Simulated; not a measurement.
**BH₂ (doublet): trial inputs and their diagnosis at scale of all distances = 1.324**

4 inputs are run for BH₂ (doublet) as typed; the log has to tell whether the result can be used and what must change.

Computed with an electronic-structure code, Gaussian basis. Level: the settings change from run to run.

11 further runs of the same task are left out: 7 that didn't finish, 4 set aside as unsound or not needed.

## Step 1: What is computed

The geometry derives from a PBE0/def2-TZVP stationary point (not a proven minimum). All distances are scaled together.

3 atoms, charge 0, spin multiplicity 2.

Atoms are counted from 1 here; the program's logs count them from 0.

No contacts short enough for the rule that draws bonds.

Coordinates:

```
atom    x (Å)     y (Å)     z (Å)
  B1  0.00000  -0.10593   0.00000
  H2  0.00000   0.56808  -1.42596
  H3  0.00000   0.56808   1.42596
```

## Step 2: Input 1

in.yaml

```yaml
crystal:
  periodic: [false, false, false]
  atoms:
    - {symbol: B, position_ang: [0.000000, -0.105928, 0.000000]}
    - {symbol: H, position_ang: [0.000000, 0.568084, -1.425959]}
    - {symbol: H, position_ang: [0.000000, 0.568084, 1.425959]}
basis:
  gaussian: {orbitals: aug-cc-pVDZ}
magnetization: {spin_polarized: false, initial_magnetization: 1}
correlation: {method: fic_mrcisd_q, electrons: all, active_space: {window: {electrons: 3, orbitals: 3}, places: [1, 2]}}
```

Run with:

```bash
$ dft run in.yaml --threads 1 --pin off --events-out ev --progress --plain --max-ram 2393MiB
```

The log of the run:

```text
Error: invalid value for `correlation.active_space`: name one of window, places and ras
```

It took 0.03 s on 1 thread of Intel Xeon Platinum 8375C at 2.90GHz, shared host.

Diagnosis: The run was refused. The active space is defined twice. Cure: keep one definition.

## Step 3: Input 2

in.yaml

```yaml
crystal:
  periodic: [false, false, false]
  atoms:
    - {symbol: B, position_ang: [0.000000, -0.105928, 0.000000]}
    - {symbol: H, position_ang: [0.000000, 0.568084, -1.425959]}
    - {symbol: H, position_ang: [0.000000, 0.568084, 1.425959]}
basis:
  gaussian: {orbitals: STO-3G, point_charges: [{charge: -1.00, position_ang: [2.698, 0.404, -0.858]}]}
magnetization: {spin_polarized: false, initial_magnetization: 1}
correlation: {method: fic_mrcisd_q, electrons: outside_noble_gas, active_space: {window: {electrons: 3, orbitals: 3}, places: [1, 2]}}
```

Same command.

The log of the run:

```text
Error: invalid value for `correlation.active_space`: name one of window, places and ras
```

It took 0.03 s on 1 thread of Intel Xeon Platinum 8375C at 2.90GHz, shared host.

**Diagnosis.** The run was refused. The active space is defined twice. Cure: keep one definition.

## Step 4: Input 3

in.yaml

```yaml
crystal:
  periodic: [false, false, false]
  atoms:
    - {symbol: B, position_ang: [0.000000, -0.105928, 0.000000]}
    - {symbol: H, position_ang: [0.000000, 0.568084, -1.425959]}
    - {symbol: H, position_ang: [0.000000, 0.568084, 1.425959]}
basis:
  gaussian: {orbitals: aug-cc-pVDZ}
magnetization: {spin_polarized: false, initial_magnetization: 1}
correlation: {method: sc_nevpt2, electrons: outside_noble_gas, active_space: {window: {electrons: 2, orbitals: 200}}}
```

The command is unchanged.

The log of the run:

```text
Functional definition: HF
  name "HF"
  cite "Fock, Z. Phys. 61, 126 (1930) doi:10.1007/BF01340294"
  parent pbe
  exchange = exact_x
  correlation = 0
398 factors; integrals over basis functions are off by at most 1.1e-3 eV
mean field evaluation 1: about -697.5519 eV, gradient 7.7e0 eV
mean field evaluation 2: about -697.5516 eV, gradient 7.7e0 eV
mean field evaluation 4: about -698.5534 eV, gradient 1.3e0 eV
mean field evaluation 8: about -698.5986 eV, gradient 5.3e-4 eV
mean field evaluation 16: about -696.9590 eV, gradient 1.2e-1 eV
mean field evaluation 32: about -698.5955 eV, gradient 2.9e-1 eV
mean field -698.59859628 eV, -25.6730248863 hartree, gradient 1.1e-6 eV, S^2 0.750000; 5 other end points of the search recorded, 0 dependent functions left out
reference -698.59859628 eV, -25.6730248863 hartree; 4, 3 occupied and 37, 38 virtual orbitals, 398 factors
Error: 2 electrons in 200 orbitals form no window around the highest filled level of the reference
```

Run time: 0.24 s. Hardware: 1 thread of Intel Xeon Platinum 8375C at 2.90GHz, shared host.

What is wrong: The run stopped with an error. The active window can't be built from these electrons and orbitals. Cure: choose counts that fit the spin, the electrons and the basis.

## Step 5: Input 4

in.yaml

```yaml
crystal:
  periodic: [false, false, false]
  atoms:
    - {symbol: B, position_ang: [0.000000, -0.105928, 0.000000]}
    - {symbol: H, position_ang: [0.000000, 0.568084, -1.425959]}
    - {symbol: H, position_ang: [0.000000, 0.568084, 1.425959]}
basis:
  gaussian: {orbitals: aug-cc-pVTZ}
magnetization: {spin_polarized: false, initial_magnetization: 1}
correlation: {method: ccsdtq, electrons: all}
```

Launched as before.

The log of the run:

```text
Functional definition: HF
  name "HF"
  cite "Fock, Z. Phys. 61, 126 (1930) doi:10.1007/BF01340294"
  parent pbe
  exchange = exact_x
  correlation = 0
1061 factors; integrals over basis functions are off by at most 1.7e-7 eV
mean field evaluation 1: about -697.6227 eV, gradient 7.8e0 eV
mean field evaluation 2: about -697.6225 eV, gradient 7.8e0 eV
mean field evaluation 4: about -698.6437 eV, gradient 1.4e0 eV
mean field evaluation 8: about -698.6921 eV, gradient 7.5e-4 eV
mean field evaluation 16: about -698.6441 eV, gradient 1.4e0 eV
mean field evaluation 32: about -698.5371 eV, gradient 4.3e0 eV
mean field evaluation 64: about -697.0344 eV, gradient 1.2e0 eV
mean field evaluation 96: about -698.6921 eV, gradient 1.6e-4 eV
mean field -698.69211716 eV, -25.6764617150 hartree, gradient 1.1e-6 eV, S^2 0.750000; 5 other end points of the search recorded, 0 dependent functions left out
determinant -698.69211716 eV, -25.6764617150 hartree, with singles and doubles -702.11746861 eV, -25.8023410591 hartree
determinant -697.04846467 eV, -25.6160586004 hartree, with singles and doubles -700.84656573 eV, -25.7556362399 hartree
reference -698.69211716 eV, -25.6764617150 hartree; 4, 3 occupied and 88, 89 virtual orbitals, 1061 factors
Error: with its amplitudes the run needs 9.34 GiB of memory by its plan, which may be too low or too high, and 2.33 GiB are given
refused for memory
```

Run time: 4.3 s. Hardware: 1 thread of Intel Xeon Platinum 8375C at 2.90GHz, shared host.

**Diagnosis.** The run was refused for memory. The method is too large for the memory allowed. Cure: freeze cores, shrink the basis or take a lower level.

## Step 6: How the runs ended

```
input                       level                ended                                                               cause    time
    1   MRCISD+Q(3,3)/aug-cc-pVDZ              refused                                   the active space is defined twice  0.03 s
    2        MRCISD+Q(3,3)/STO-3G              refused                                   the active space is defined twice  0.03 s
    3   NEVPT2(2,200)/aug-cc-pVDZ  stopped by an error  the active window can't be built from these electrons and orbitals  0.24 s
    4  CCSDTQ on ROHF/aug-cc-pVTZ        out of memory                      the method is too large for the memory allowed   4.3 s
```

2 refused, 1 stopped by an error, 1 out of memory.
